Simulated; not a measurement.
# AlH₃ (triplet): PBE, r2SCAN, PBE0, B3LYP, r2SCAN0, wB97X-V over vertical spin and charge gaps and displaced geometries, cc-pVTZ, part 2 of 3

Gaussian basis; cc-pVTZ, all electrons in the functionals. The steps go on from the part before.

## 17. PBE0, charge 0, singlet

File in.yaml:

```yaml
crystal:
  periodic: [false, false, false]
  atoms:
    - {symbol: Al, position_ang: [0.000000, 0.074413, -0.095633]}
    - {symbol: H, position_ang: [0.000000, -1.372409, -0.753982]}
    - {symbol: H, position_ang: [0.420650, -0.309773, 1.656991]}
    - {symbol: H, position_ang: [-0.420650, -0.309773, 1.656991]}
basis:
  gaussian: {orbitals: cc-pVTZ}
magnetization: {spin_polarized: true, initial_magnetization: 0}
hamiltonian: {xc: {name: PBE0}}
output: {forces: true, orbitals: {seedname: orbitals}}
```

Launch:

```
$ dft run in.yaml --threads 1 --pin off --events-out ev --progress --plain --max-ram 2393MiB
```

Output (excerpt; [...] marks lines left out):

```text
Functional definition: PBE0
  name "PBE0"
  cite "Adamo & Barone, J. Chem. Phys. 110, 6158 (1999) doi:10.1063/1.478522"
  cite "Perdew, Burke & Ernzerhof, Phys. Rev. Lett. 77, 3865 (1996) doi:10.1103/PhysRevLett.77.3865"
  parent pbe
[...]
465 factors; their error is unknown
[...]
mean field -6639.40054324 eV, -243.9934696169 hartree, gradient 3.7e-5 eV, S^2 0.535317; 5 other end points of the search recorded, 0 dependent functions left out
[...]
Total energy: -6639.40057063 eV, -243.9934706234 hartree
Atom 0 at     0.000000     0.074413    -0.095633 Å, force    -0.000000     1.579535    -2.011122 eV/Å
Atom 1 at     0.000000    -1.372409    -0.753982 Å, force     0.000000    -0.695029     0.301129 eV/Å
Atom 2 at     0.420650    -0.309773     1.656991 Å, force    -1.818666    -0.442253     0.854997 eV/Å
Atom 3 at    -0.420650    -0.309773     1.656991 Å, force     1.818666    -0.442253     0.854997 eV/Å
Dipole moment:     0.000000    -0.159927     0.435165 e Å
```

Run time: 3.1 s. Hardware: 1 thread of Arm Neoverse V2, shared host.

From the report: ⟨S²⟩ of the determinant 0.535 (pure singlet: 0.00). The determinant is far from a pure spin state, so its energy mixes those of several spin states (harmless only where they are near-degenerate, as at dissociation).

From charge 0, triplet: -0.218 eV.

Orbitals, density, ELF and potential are computed afterwards from the orbital file.

Frontier orbitals at PBE0/cc-pVTZ (alpha spin), with the share of their density that lies nearest to each atom:

| orbital | energy (eV) | lies on |
| --- | --- | --- |
| HOMO | -5.37 | Al1 67 %; H2 16 %; H3 9 % |
| LUMO | -2.45 | Al1 42 %; H3, H4 about 24 % each; H2 10 % |

ELF in a plane through or near 2 of the atoms.

Ten even steps from ' ' (0.00) to '@' (1.00):
```
                                                        
                                                        
                                                        
                                ..::--::::..            
                              ::==####%%##++::          
              ..--++==::..  ..==%%@@@@@@@@@@%%--        
            ::++%%%%%%##--....**@@@@@@@@@@@@@@**..      
          ::**@@@@@@@@@@%%--..##@@@@@@@@@@@@@@%%--      
          --%%@@@@@@@@@@@@++::**@@@@@@@@@@@@@@%%==      
          --%%@@@@@@@@@@@@++..--%%@@@@@@@@@@@@##--      
          ..**@@@@@@@@@@##::::--::--%%@@@@@@%%==        
            ::**%%%%%%##==  **%%##..--####**==..        
              ..::--==----..%%%%##--..--==::..          
                    ::==++::--==::..--==--..            
                  ..==##%%%%==::::++####==::            
                ..==##@@@@@@@@@@@@@@@@%%##==..          
                ::++%%@@@@@@@@@@@@@@@@%%**--..          
                ..==##%%@@@@@@@@@@@@@@%%++::            
                ..::--**##%%%%@@%%%%**==::              
                ..::==++++++****++==--..                
```
The map spans 8.3 Å across and 6.7 Å up, centred on the molecule. Atoms in the plane (x, y in Å): Al1 (0.5, -0.7), H2 (1.6, 0.4).

log10 of the density (e/Å³) in the same plane.

Values, 10 rows by 14 columns:
```
-4.0 -4.0 -4.0 -4.0 -4.0 -4.0 -4.0 -4.0 -4.0 -3.9 -4.0 -4.0 -4.0 -4.0
-4.0 -4.0 -4.0 -4.0 -3.8 -3.5 -3.4 -3.1 -3.0 -2.9 -3.0 -3.3 -3.9 -4.0
-4.0 -4.0 -4.0 -3.3 -2.9 -2.6 -2.6 -2.4 -2.2 -2.0 -2.2 -2.5 -3.2 -3.9
-4.0 -4.0 -3.4 -2.4 -1.7 -1.3 -1.5 -1.6 -1.2 -0.9 -1.1 -1.7 -2.7 -3.4
-4.0 -4.0 -3.0 -1.7 -0.7 -0.2 -0.5 -0.9 -0.5  0.1 -0.3 -1.2 -2.4 -3.2
-4.0 -4.0 -3.1 -1.7 -0.8 -0.1 -0.3  0.2  0.1 -0.3 -0.7 -1.4 -2.5 -3.3
-4.0 -4.0 -3.4 -2.2 -1.4 -0.9 -0.7  1.2  1.3 -0.6 -1.1 -1.8 -2.8 -3.6
-4.0 -4.0 -3.6 -2.8 -2.1 -1.4 -0.9 -0.5 -0.6 -0.9 -1.5 -2.2 -3.1 -4.0
-4.0 -4.0 -3.7 -2.9 -2.4 -1.8 -1.4 -1.1 -1.1 -1.4 -1.9 -2.5 -3.4 -4.0
-4.0 -4.0 -3.6 -3.0 -2.7 -2.4 -2.1 -1.9 -1.9 -2.2 -2.5 -3.0 -3.7 -4.0
```
The map spans 8.3 Å across and 6.7 Å up, centred on the molecule. Atoms in the plane (x, y in Å): Al1 (0.5, -0.7), H2 (1.6, 0.4).

On the surface of density 0.002 e/bohr³ the electrostatic potential runs from -0.90 V near Al1 to 2.09 V near H3.

The spin density lies nearest to Al1 67 % (both signs); H3, H4 about 12 % each (both signs); H2 8 % (both signs).

## 18. PBE0, charge 0, quintet

in.yaml, as its differences from that of step 17:

```diff
@@ -9,3 +9,3 @@
   gaussian: {orbitals: cc-pVTZ}
-magnetization: {spin_polarized: true, initial_magnetization: 0}
+magnetization: {spin_polarized: true, initial_magnetization: 4}
 hamiltonian: {xc: {name: PBE0}}
```

Launched as before.

Output (excerpt; [...] marks lines left out):

```text
Functional definition: PBE0
  name "PBE0"
  cite "Adamo & Barone, J. Chem. Phys. 110, 6158 (1999) doi:10.1063/1.478522"
  cite "Perdew, Burke & Ernzerhof, Phys. Rev. Lett. 77, 3865 (1996) doi:10.1103/PhysRevLett.77.3865"
  parent pbe
[...]
465 factors; their error is unknown
[...]
mean field -6632.02931369 eV, -243.7225819273 hartree, gradient 4.4e-5 eV, S^2 6.000897; 2 other end points of the search recorded, 0 dependent functions left out
[...]
Total energy: -6632.02934565 eV, -243.7225831018 hartree
Atom 0 at     0.000000     0.074413    -0.095633 Å, force    -0.000000     3.529061    -1.078398 eV/Å
Atom 1 at     0.000000    -1.372409    -0.753982 Å, force    -0.000000    -2.949568    -1.261502 eV/Å
Atom 2 at     0.420650    -0.309773     1.656991 Å, force    -0.626602    -0.289746     1.169950 eV/Å
Atom 3 at    -0.420650    -0.309773     1.656991 Å, force     0.626602    -0.289746     1.169950 eV/Å
Dipole moment:     0.000000    -0.327255     0.307986 e Å
```

Run time: 1.7 s. Hardware: 1 thread of Arm Neoverse V2, shared host.

From the report: ⟨S²⟩ of the determinant 6.001 (pure quintet: 6.00).

From charge 0, triplet: +7.153 eV.

## 19. PBE0, charge 1, doublet

in.yaml, as its differences from that of step 18:

```diff
@@ -9,4 +9,5 @@
   gaussian: {orbitals: cc-pVTZ}
-magnetization: {spin_polarized: true, initial_magnetization: 4}
+total_charge: 1
+magnetization: {spin_polarized: true, initial_magnetization: 1}
 hamiltonian: {xc: {name: PBE0}}
-output: {forces: true, orbitals: {seedname: orbitals}}
+output: {orbitals: {seedname: orbitals}}
```

The command is unchanged.

Output (excerpt; [...] marks lines left out):

```text
Functional definition: PBE0
  name "PBE0"
  cite "Adamo & Barone, J. Chem. Phys. 110, 6158 (1999) doi:10.1063/1.478522"
  cite "Perdew, Burke & Ernzerhof, Phys. Rev. Lett. 77, 3865 (1996) doi:10.1103/PhysRevLett.77.3865"
  parent pbe
[...]
465 factors; their error is unknown
[...]
mean field -6632.09650035 eV, -243.7250509914 hartree, gradient 2.3e-5 eV, S^2 0.753868; 0 other end points of the search recorded, 0 dependent functions left out
reference -6632.09652970 eV, -243.7250520698 hartree; 8, 7 occupied and 68, 69 virtual orbitals, 465 factors
Total energy: -6632.09652970 eV, -243.7250520698 hartree
```

Run time: 1.1 s. Hardware: 1 thread of Arm Neoverse V2, shared host.

From the report: ⟨S²⟩ of the determinant 0.754 (pure doublet: 0.75).

From charge 0, triplet: +7.086 eV.

## 20. PBE0, charge 1, quartet

in.yaml, as its differences from that of step 19:

```diff
@@ -10,3 +10,3 @@
 total_charge: 1
-magnetization: {spin_polarized: true, initial_magnetization: 1}
+magnetization: {spin_polarized: true, initial_magnetization: 3}
 hamiltonian: {xc: {name: PBE0}}
```

Same command.

Output (excerpt; [...] marks lines left out):

```text
Functional definition: PBE0
  name "PBE0"
  cite "Adamo & Barone, J. Chem. Phys. 110, 6158 (1999) doi:10.1063/1.478522"
  cite "Perdew, Burke & Ernzerhof, Phys. Rev. Lett. 77, 3865 (1996) doi:10.1103/PhysRevLett.77.3865"
  parent pbe
[...]
465 factors; their error is unknown
[...]
mean field -6627.24805493 eV, -243.5468739087 hartree, gradient 5.6e-5 eV, S^2 3.750753; 0 other end points of the search recorded, 0 dependent functions left out
reference -6627.24808707 eV, -243.5468750896 hartree; 9, 6 occupied and 67, 70 virtual orbitals, 465 factors
Total energy: -6627.24808707 eV, -243.5468750896 hartree
```

It took 1.1 s on 1 thread of Arm Neoverse V2, shared host.

From the report: ⟨S²⟩ of the determinant 3.751 (pure quartet: 3.75).

From charge 0, triplet: +11.934 eV.

## 21. PBE0, displaced geometry v1

File in.yaml:

```yaml
crystal:
  periodic: [false, false, false]
  atoms:
    - {symbol: Al, position_ang: [0.000314, 0.074165, -0.092647]}
    - {symbol: H, position_ang: [-0.000519, -1.388800, -0.762149]}
    - {symbol: H, position_ang: [0.468095, -0.266854, 1.606210]}
    - {symbol: H, position_ang: [-0.475982, -0.329668, 1.636013]}
basis:
  gaussian: {orbitals: cc-pVTZ}
magnetization: {spin_polarized: true, initial_magnetization: 2}
hamiltonian: {xc: {name: PBE0}}
output: {orbitals: {seedname: orbitals}}
```

Same command.

Output (excerpt; [...] marks lines left out):

```text
Functional definition: PBE0
  name "PBE0"
  cite "Adamo & Barone, J. Chem. Phys. 110, 6158 (1999) doi:10.1063/1.478522"
  cite "Perdew, Burke & Ernzerhof, Phys. Rev. Lett. 77, 3865 (1996) doi:10.1103/PhysRevLett.77.3865"
  parent pbe
[...]
465 factors; their error is unknown
[...]
mean field -6639.12728330 eV, -243.9834274992 hartree, gradient 4.5e-5 eV, S^2 2.002542; 0 other end points of the search recorded, 0 dependent functions left out
reference -6639.12731264 eV, -243.9834285775 hartree; 9, 7 occupied and 67, 69 virtual orbitals, 465 factors
Total energy: -6639.12731264 eV, -243.9834285775 hartree
```

Run time: 1.1 s. Hardware: 1 thread of Arm Neoverse V2, shared host.

From the report: ⟨S²⟩ of the determinant 2.003 (pure triplet: 2.00).

From charge 0, triplet: +0.055 eV.

## 22. PBE0, displaced geometry v2

File in.yaml:

```yaml
crystal:
  periodic: [false, false, false]
  atoms:
    - {symbol: Al, position_ang: [0.008676, 0.077604, -0.096864]}
    - {symbol: H, position_ang: [-0.156198, -1.360844, -0.743619]}
    - {symbol: H, position_ang: [0.341072, -0.330632, 1.659174]}
    - {symbol: H, position_ang: [-0.417119, -0.385902, 1.677388]}
basis:
  gaussian: {orbitals: cc-pVTZ}
magnetization: {spin_polarized: true, initial_magnetization: 2}
hamiltonian: {xc: {name: PBE0}}
output: {orbitals: {seedname: orbitals}}
```

Same command.

Output (excerpt; [...] marks lines left out):

```text
Functional definition: PBE0
  name "PBE0"
  cite "Adamo & Barone, J. Chem. Phys. 110, 6158 (1999) doi:10.1063/1.478522"
  cite "Perdew, Burke & Ernzerhof, Phys. Rev. Lett. 77, 3865 (1996) doi:10.1103/PhysRevLett.77.3865"
  parent pbe
[...]
465 factors; their error is unknown
[...]
mean field -6639.11860724 eV, -243.9831086597 hartree, gradient 2.6e-5 eV, S^2 2.002188; 0 other end points of the search recorded, 0 dependent functions left out
reference -6639.11863805 eV, -243.9831097921 hartree; 9, 7 occupied and 67, 69 virtual orbitals, 465 factors
Total energy: -6639.11863805 eV, -243.9831097921 hartree
```

It took 1.1 s on 1 thread of Arm Neoverse V2, shared host.

From the report: ⟨S²⟩ of the determinant 2.002 (pure triplet: 2.00).

From charge 0, triplet: +0.064 eV.

## 23. B3LYP, charge 0, triplet

File in.yaml:

```yaml
crystal:
  periodic: [false, false, false]
  atoms:
    - {symbol: Al, position_ang: [0.000000, 0.074413, -0.095633]}
    - {symbol: H, position_ang: [0.000000, -1.372409, -0.753982]}
    - {symbol: H, position_ang: [0.420650, -0.309773, 1.656991]}
    - {symbol: H, position_ang: [-0.420650, -0.309773, 1.656991]}
basis:
  gaussian: {orbitals: cc-pVTZ}
magnetization: {spin_polarized: true, initial_magnetization: 2}
hamiltonian: {xc: {name: B3LYP}}
```

Same command.

Output (excerpt; [...] marks lines left out):

```text
Functional definition: B3LYP
  name "B3LYP"
  cite "Stephens, Devlin, Chabalowski & Frisch, J. Phys. Chem. 98, 11623 (1994) doi:10.1021/j100096a001"
  cite "Becke, Phys. Rev. A 38, 3098 (1988) doi:10.1103/PhysRevA.38.3098"
  cite "Lee, Yang & Parr, Phys. Rev. B 37, 785 (1988) doi:10.1103/PhysRevB.37.785"
  cite "Vosko, Wilk & Nusair, Can. J. Phys. 58, 1200 (1980) doi:10.1139/p80-159"
[...]
465 factors; their error is unknown
[...]
mean field -6643.08190860 eV, -244.1287572984 hartree, gradient 8.1e-5 eV, S^2 2.002073; 0 other end points of the search recorded, 0 dependent functions left out
reference -6643.08212059 eV, -244.1287650889 hartree; 9, 7 occupied and 67, 69 virtual orbitals, 465 factors
Total energy: -6643.08212059 eV, -244.1287650889 hartree
```

Run time: 1.1 s. Hardware: 1 thread of Arm Neoverse V2, shared host.

From the report: ⟨S²⟩ of the determinant 2.002 (pure triplet: 2.00).

## 24. B3LYP, charge 0, singlet

in.yaml, as its differences from that of step 23:

```diff
@@ -9,3 +9,3 @@
   gaussian: {orbitals: cc-pVTZ}
-magnetization: {spin_polarized: true, initial_magnetization: 2}
+magnetization: {spin_polarized: true, initial_magnetization: 0}
 hamiltonian: {xc: {name: B3LYP}}
```

Same command.

Output (excerpt; [...] marks lines left out):

```text
Functional definition: B3LYP
  name "B3LYP"
  cite "Stephens, Devlin, Chabalowski & Frisch, J. Phys. Chem. 98, 11623 (1994) doi:10.1021/j100096a001"
  cite "Becke, Phys. Rev. A 38, 3098 (1988) doi:10.1103/PhysRevA.38.3098"
  cite "Lee, Yang & Parr, Phys. Rev. B 37, 785 (1988) doi:10.1103/PhysRevB.37.785"
  cite "Vosko, Wilk & Nusair, Can. J. Phys. 58, 1200 (1980) doi:10.1139/p80-159"
[...]
465 factors; their error is unknown
[...]
mean field -6643.44894693 eV, -244.1422457084 hartree, gradient 2.1e-5 eV, S^2 0.392033; 5 other end points of the search recorded, 0 dependent functions left out
reference -6643.44914958 eV, -244.1422531556 hartree; 8, 8 occupied and 68, 68 virtual orbitals, 465 factors
Total energy: -6643.44914958 eV, -244.1422531556 hartree
```

It took 2.8 s on 1 thread of Arm Neoverse V2, shared host.

From the report: ⟨S²⟩ of the determinant 0.392 (pure singlet: 0.00).

From charge 0, triplet: -0.367 eV.

## 25. B3LYP, charge 0, quintet

in.yaml, as its differences from that of step 24:

```diff
@@ -9,3 +9,3 @@
   gaussian: {orbitals: cc-pVTZ}
-magnetization: {spin_polarized: true, initial_magnetization: 0}
+magnetization: {spin_polarized: true, initial_magnetization: 4}
 hamiltonian: {xc: {name: B3LYP}}
```

Same command.

Output (excerpt; [...] marks lines left out):

```text
Functional definition: B3LYP
  name "B3LYP"
  cite "Stephens, Devlin, Chabalowski & Frisch, J. Phys. Chem. 98, 11623 (1994) doi:10.1021/j100096a001"
  cite "Becke, Phys. Rev. A 38, 3098 (1988) doi:10.1103/PhysRevA.38.3098"
  cite "Lee, Yang & Parr, Phys. Rev. B 37, 785 (1988) doi:10.1103/PhysRevB.37.785"
  cite "Vosko, Wilk & Nusair, Can. J. Phys. 58, 1200 (1980) doi:10.1139/p80-159"
[...]
465 factors; their error is unknown
[...]
mean field -6635.56984816 eV, -243.8526941691 hartree, gradient 1.5e-5 eV, S^2 6.000923; 2 other end points of the search recorded, 0 dependent functions left out
reference -6635.57006250 eV, -243.8527020461 hartree; 10, 6 occupied and 66, 70 virtual orbitals, 465 factors
Total energy: -6635.57006250 eV, -243.8527020461 hartree
```

Run time: 1.6 s. Hardware: 1 thread of Arm Neoverse V2, shared host.

From the report: ⟨S²⟩ of the determinant 6.001 (pure quintet: 6.00).

From charge 0, triplet: +7.512 eV.

## 26. B3LYP, charge 1, doublet

in.yaml, as its differences from that of step 25:

```diff
@@ -9,3 +9,4 @@
   gaussian: {orbitals: cc-pVTZ}
-magnetization: {spin_polarized: true, initial_magnetization: 4}
+total_charge: 1
+magnetization: {spin_polarized: true, initial_magnetization: 1}
 hamiltonian: {xc: {name: B3LYP}}
```

Same command.

Output (excerpt; [...] marks lines left out):

```text
Functional definition: B3LYP
  name "B3LYP"
  cite "Stephens, Devlin, Chabalowski & Frisch, J. Phys. Chem. 98, 11623 (1994) doi:10.1021/j100096a001"
  cite "Becke, Phys. Rev. A 38, 3098 (1988) doi:10.1103/PhysRevA.38.3098"
  cite "Lee, Yang & Parr, Phys. Rev. B 37, 785 (1988) doi:10.1103/PhysRevB.37.785"
  cite "Vosko, Wilk & Nusair, Can. J. Phys. 58, 1200 (1980) doi:10.1139/p80-159"
[...]
465 factors; their error is unknown
[...]
mean field -6636.08912312 eV, -243.8717771719 hartree, gradient 8.2e-5 eV, S^2 0.753849; 0 other end points of the search recorded, 0 dependent functions left out
reference -6636.08932645 eV, -243.8717846441 hartree; 8, 7 occupied and 68, 69 virtual orbitals, 465 factors
Total energy: -6636.08932645 eV, -243.8717846441 hartree
```

Wall time 1.1 s (1 thread of Arm Neoverse V2, shared host).

From the report: ⟨S²⟩ of the determinant 0.754 (pure doublet: 0.75).

From charge 0, triplet: +6.993 eV.

## 27. B3LYP, charge 1, quartet

in.yaml, as its differences from that of step 26:

```diff
@@ -10,3 +10,3 @@
 total_charge: 1
-magnetization: {spin_polarized: true, initial_magnetization: 1}
+magnetization: {spin_polarized: true, initial_magnetization: 3}
 hamiltonian: {xc: {name: B3LYP}}
```

Same command.

Output (excerpt; [...] marks lines left out):

```text
Functional definition: B3LYP
  name "B3LYP"
  cite "Stephens, Devlin, Chabalowski & Frisch, J. Phys. Chem. 98, 11623 (1994) doi:10.1021/j100096a001"
  cite "Becke, Phys. Rev. A 38, 3098 (1988) doi:10.1103/PhysRevA.38.3098"
  cite "Lee, Yang & Parr, Phys. Rev. B 37, 785 (1988) doi:10.1103/PhysRevB.37.785"
  cite "Vosko, Wilk & Nusair, Can. J. Phys. 58, 1200 (1980) doi:10.1139/p80-159"
[...]
465 factors; their error is unknown
[...]
mean field -6630.92916951 eV, -243.6821523741 hartree, gradient 3.8e-5 eV, S^2 3.750865; 0 other end points of the search recorded, 0 dependent functions left out
reference -6630.92937558 eV, -243.6821599472 hartree; 9, 6 occupied and 67, 70 virtual orbitals, 465 factors
Total energy: -6630.92937558 eV, -243.6821599472 hartree
```

It took 1.1 s on 1 thread of Arm Neoverse V2, shared host.

From the report: ⟨S²⟩ of the determinant 3.751 (pure quartet: 3.75).

From charge 0, triplet: +12.153 eV.

## 28. B3LYP, displaced geometry v1

File in.yaml:

```yaml
crystal:
  periodic: [false, false, false]
  atoms:
    - {symbol: Al, position_ang: [0.000314, 0.074165, -0.092647]}
    - {symbol: H, position_ang: [-0.000519, -1.388800, -0.762149]}
    - {symbol: H, position_ang: [0.468095, -0.266854, 1.606210]}
    - {symbol: H, position_ang: [-0.475982, -0.329668, 1.636013]}
basis:
  gaussian: {orbitals: cc-pVTZ}
magnetization: {spin_polarized: true, initial_magnetization: 2}
hamiltonian: {xc: {name: B3LYP}}
```

The command is unchanged.

Output (excerpt; [...] marks lines left out):

```text
Functional definition: B3LYP
  name "B3LYP"
  cite "Stephens, Devlin, Chabalowski & Frisch, J. Phys. Chem. 98, 11623 (1994) doi:10.1021/j100096a001"
  cite "Becke, Phys. Rev. A 38, 3098 (1988) doi:10.1103/PhysRevA.38.3098"
  cite "Lee, Yang & Parr, Phys. Rev. B 37, 785 (1988) doi:10.1103/PhysRevB.37.785"
  cite "Vosko, Wilk & Nusair, Can. J. Phys. 58, 1200 (1980) doi:10.1139/p80-159"
[...]
465 factors; their error is unknown
[...]
mean field -6643.02066979 eV, -244.1265068138 hartree, gradient 3.1e-5 eV, S^2 2.002301; 0 other end points of the search recorded, 0 dependent functions left out
reference -6643.02087670 eV, -244.1265144174 hartree; 9, 7 occupied and 67, 69 virtual orbitals, 465 factors
Total energy: -6643.02087670 eV, -244.1265144174 hartree
```

Wall time 1.1 s (1 thread of Arm Neoverse V2, shared host).

From the report: ⟨S²⟩ of the determinant 2.002 (pure triplet: 2.00).

From charge 0, triplet: +0.061 eV.

## 29. B3LYP, displaced geometry v2

File in.yaml:

```yaml
crystal:
  periodic: [false, false, false]
  atoms:
    - {symbol: Al, position_ang: [0.008676, 0.077604, -0.096864]}
    - {symbol: H, position_ang: [-0.156198, -1.360844, -0.743619]}
    - {symbol: H, position_ang: [0.341072, -0.330632, 1.659174]}
    - {symbol: H, position_ang: [-0.417119, -0.385902, 1.677388]}
basis:
  gaussian: {orbitals: cc-pVTZ}
magnetization: {spin_polarized: true, initial_magnetization: 2}
hamiltonian: {xc: {name: B3LYP}}
```

Launched as before.

Output (excerpt; [...] marks lines left out):

```text
Functional definition: B3LYP
  name "B3LYP"
  cite "Stephens, Devlin, Chabalowski & Frisch, J. Phys. Chem. 98, 11623 (1994) doi:10.1021/j100096a001"
  cite "Becke, Phys. Rev. A 38, 3098 (1988) doi:10.1103/PhysRevA.38.3098"
  cite "Lee, Yang & Parr, Phys. Rev. B 37, 785 (1988) doi:10.1103/PhysRevB.37.785"
  cite "Vosko, Wilk & Nusair, Can. J. Phys. 58, 1200 (1980) doi:10.1139/p80-159"
[...]
465 factors; their error is unknown
[...]
mean field -6643.02743146 eV, -244.1267553004 hartree, gradient 2.3e-5 eV, S^2 2.002037; 0 other end points of the search recorded, 0 dependent functions left out
reference -6643.02764517 eV, -244.1267631540 hartree; 9, 7 occupied and 67, 69 virtual orbitals, 465 factors
Total energy: -6643.02764517 eV, -244.1267631540 hartree
```

Run time: 1 s. Hardware: 1 thread of Arm Neoverse V2, shared host.

From the report: ⟨S²⟩ of the determinant 2.002 (pure triplet: 2.00).

From charge 0, triplet: +0.054 eV.

## 30. r2SCAN0, charge 0, triplet

File in.yaml:

```yaml
crystal:
  periodic: [false, false, false]
  atoms:
    - {symbol: Al, position_ang: [0.000000, 0.074413, -0.095633]}
    - {symbol: H, position_ang: [0.000000, -1.372409, -0.753982]}
    - {symbol: H, position_ang: [0.420650, -0.309773, 1.656991]}
    - {symbol: H, position_ang: [-0.420650, -0.309773, 1.656991]}
basis:
  gaussian: {orbitals: cc-pVTZ}
magnetization: {spin_polarized: true, initial_magnetization: 2}
hamiltonian: {xc: {name: r2SCAN0}}
```

Launched as before.

Output (excerpt; [...] marks lines left out):

```text
Functional definition: r2SCAN0
  name "r2SCAN0"
  cite "Bursch, Neugebauer, Ehlert & Grimme, J. Chem. Phys. 156, 134105 (2022) doi:10.1063/5.0086040"
  cite "Furness, Kaplan, Ning, Perdew & Sun, J. Phys. Chem. Lett. 11, 8208 (2020) doi:10.1021/acs.jpclett.0c02405"
  cite "Furness, Kaplan, Ning, Perdew & Sun, J. Phys. Chem. Lett. 11, 9248 (2020) doi:10.1021/acs.jpclett.0c03077"
  parent r2scan
[...]
465 factors; their error is unknown
[...]
mean field -6641.56982667 eV, -244.0731893124 hartree, gradient 3.9e-5 eV, S^2 2.003848; 0 other end points of the search recorded, 0 dependent functions left out
reference -6641.56983843 eV, -244.0731897446 hartree; 9, 7 occupied and 67, 69 virtual orbitals, 465 factors
Total energy: -6641.56983843 eV, -244.0731897446 hartree
```

Run time: 2.7 s. Hardware: 1 thread of Arm Neoverse V2, shared host.

From the report: ⟨S²⟩ of the determinant 2.004 (pure triplet: 2.00).

[end of part 2 of 3]
